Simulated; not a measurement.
With DFT-PBE with PAW potentials, PtSe2 in the CdI2 type structure (P-3m1) relaxes to a = 3.752 Å, c = 6.483 Å. Pt has 6 nearest neighbours from 2.53 Å (octahedral); Se has 3 nearest neighbours from 2.53 Å (trigonal pyramidal). Its formation energy from the elements is -0.40 eV/atom, with no fitted shifts.

The Kohn–Sham gap is 0.81 eV (indirect). Electrons at the band edge weigh 0.19, 0.37, 0.47 mₑ (principal values). The hole mass is 0.55, 0.89, 4.3 mₑ (principal values).

An equation-of-state fit gives a bulk modulus of 1.5 GPa.

Measured, for comparison: gap (eV) 0.00 [semimetal, ARPES; temperature not stated; as given in Two-dimensional noble-metal chalcogenides and phosphochalcogenides, Angew. Chem. Int. Ed. (2020), anie201914886, PMC7463173] against 0.81 (no spin–orbit coupling); a (Å) 3.727 [temperature not stated; as given in Torbjörn Björkman, The Journal of Chemical Physics (2014), arXiv:1406.2436] against 3.752; c (Å) 5.074 [temperature not stated; as given in Torbjörn Björkman, The Journal of Chemical Physics (2014), arXiv:1406.2436] against 6.483 (so far off that another phase or state, or a fault of the measured value, is possible). The calculation is for a static lattice.

Symmetry was held in the PBE relaxation. No spin polarisation was allowed. The volume lies over 15 % above that of the usual cell of this phase: another minimum, or an error of the functional. A crystal of weakly bound layers computed without a dispersion correction: the cell and the soft elastic constants depend strongly on that. The references are the lowest solids computed at this level, not always the standard phases. Spin–orbit coupling is left out wherever it is not named.

Potentials: the later of the program's two PAW sets.
